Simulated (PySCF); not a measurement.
# Ethane, 1,1,2-trifluoro (C2H3F3): geometry, NMR shifts, spin-spin couplings, electronic excitations and core binding energies

Aim: predict the NMR shifts, spin-spin couplings, electronic excitations and core binding energies of Ethane, 1,1,2-trifluoro (C2H3F3) (`FCC(F)F`).

Programs: PySCF 2.14.0, with density-fitted response routines of our own. Each step states its level of theory. These are calculated values for one molecule in the gas phase, unless marked as measured. Atoms are numbered from 0 throughout.

## (1) Starting geometry

8 atoms, charge 0, multiplicity 1; geometry from: MMFF94s.

Bonds of the start (Å): F0–C1 1.36, C1–C2 1.51, C2–F3 1.36, C2–F4 1.36, C1–H5 1.09, C1–H6 1.09, C2–H7 1.09.

## (2) Relaxing the molecule at PBE0-D3(BJ)/def2-SVP

The job: settings as JSON, then the geometry in Å.

```
{"job": {"xc": "PBE0", "basis": "def2-SVP", "d3": "d3bj", "grid": 1, "kind": "geom"}, "charge": 0, "multiplicity": 1}
F      1.382339    -1.032167     0.403236
C      0.744931     0.138743     0.126020
C     -0.734063    -0.110235    -0.064932
F     -1.393952     1.074569    -0.129813
F     -0.952734    -0.737562    -1.249147
H      1.191552     0.558837    -0.779349
H      0.922895     0.826306     0.957376
H     -1.160967    -0.718492     0.736610
```

**Question.** This job is followed by: GIAO PBE0/pcSseg-1 NMR shielding, non-relativistic, gas phase; B3LYP/pcJ-1 indirect spin-spin coupling, non-relativistic, gas phase; TDDFT PBE0/def2-SVPD, vertical, gas phase, core orbitals frozen in the response; GIAO wB97X-D/pcSseg-2 NMR shielding, non-relativistic, gas phase; delta-SCF UKS SCAN, pcX-2 on the ionised atom, pcseg-1 elsewhere, spin-free X2C. Predict these results of the whole session: point group; rotational constants (main isotopes); 13C shifts against TMS (PBE0/pcSseg-1); 1H shifts against TMS (PBE0/pcSseg-1, means over atoms taken as alike); 19F shifts against CFCl3 (PBE0/pcSseg-1, means over atoms taken as alike); largest coupling of the table (B3LYP/pcJ-1); lowest singlet (PBE0/def2-SVPD); brightest single state of those computed; lowest triplet; vertical ionisation energy (ΔSCF); F1s binding energies, SCAN/pcX-2; C1s binding energies, SCAN/pcX-2; range of the shift of F0.

**Answer**, as computed:

```
                                                                 quantity                         value
                                                              point group                            C1
                                     rotational constants (main isotopes)          9.18, 3.67, 2.83 GHz
                                   13C shifts against TMS (PBE0/pcSseg-1)               116.3, 82.9 ppm
   1H shifts against TMS (PBE0/pcSseg-1, means over atoms taken as alike)                5.90, 4.36 ppm
19F shifts against CFCl3 (PBE0/pcSseg-1, means over atoms taken as alike)            -143.8, -260.3 ppm
                                 measured, and computed on the same scale       F3 δ -129.9, -143.8 ppm
                              largest coupling of the table (B3LYP/pcJ-1)      1J(C,F) C2–F3, -304.6 Hz
                                          lowest singlet (PBE0/def2-SVPD)   9.18 eV (135 nm), f = 0.010
                                 brightest single state of those computed  state 4, 10.03 eV, f = 0.101
                                                           lowest triplet                       8.70 eV
                                        vertical ionisation energy (ΔSCF)                      12.37 eV
                                         F1s binding energies, SCAN/pcX-2       F3 693.84, F0 693.43 eV
                                         C1s binding energies, SCAN/pcX-2       C2 296.24, C1 294.07 eV
                                                 range of the shift of F0          -260.3 to -251.3 ppm
```

In words: The optimisation took 8 steps and gained 0.030 eV; among the close pairs (by a distance rule), C2–H7 changed most, from 1.093 to 1.105 Å. H7 (hydrogen on an sp3 CH bonded to 2 F) lies farthest downfield among hydrogen, at 5.90 ppm; its carbon carries F, which withdraws density. At PBE0/pcSseg-1: Shielding is most anisotropic at F3, F4 (span 171 ppm, paramagnetic term -151 ppm). The one measured 19F shift is missed by -13.9 ppm (computed less measured, unscaled). Vibration, temperature and solvent are missing from the calculation, so part of the miss against the measured shifts is not the functional's. Of the pairs tabulated at B3LYP/pcJ-1, C2–F3 (mean over like pairs) couples most strongly (-304.6 Hz; Fermi contact -305.5 Hz). Density functionals describe couplings to fluorine poorly, F–F couplings above all, so those rows are rough. The first singlet state (HOMO→LUMO+1 0.87) lies at 9.18 eV and is weak; of the 10 states computed, the strongest absorption comes from state 4 at 10.03 eV. The lowest triplet lies 0.48 eV below the lowest singlet (triplets in Tamm-Dancoff, singlets in full TDDFT). The orbital energy would give 9.85 eV for ionisation, ΔSCF gives 12.37 eV. The dipole moment, 1.54 D, compares with 1.58 D measured (one conformer here). The F1s levels kept as sound span 0.41 eV, from F0 (fluorine on an sp3 carbon) up to F3 (fluorine of a CF2 group). C2 (sp3 CH bonded to 2 F) binds its C1s electron 2.17 eV more tightly than C1 (sp3 CH2 bonded to F).

**Sources of the measured values.**

G. Saielli, R. Bini, A. Bagno, Computational 19F NMR. 2. Organic compounds, RSC Adv. 2014, ESI (exp. from Berger-Braun-Kalinowski 1994 and Everett 1995) reports: 19F shift of F3, F4 against CFCl3 (phase not stated) -129.9 ppm.

NIST CCCBDB Release 22 (SRD 101), experimental dipoles reports, for the gas: dipole moment 1.58 D.

Cost: 6 timed runs behind this (inputs of 8 atoms) took 5.5 to 39 s of wall time each (median 18 s), on one thread (processor not recorded). Among them: PBE0/pcSseg-1 NMR shielding, 5.5 s; B3LYP/pcJ-1 indirect spin-spin coupling, 16 s; PBE0-D3(BJ)/def2-SVP geometry optimisation, 18 s; wB97X-D/pcSseg-2 NMR shielding, 21 s; TDDFT PBE0/def2-SVPD, 39 s. Each time covers all that its run computed.
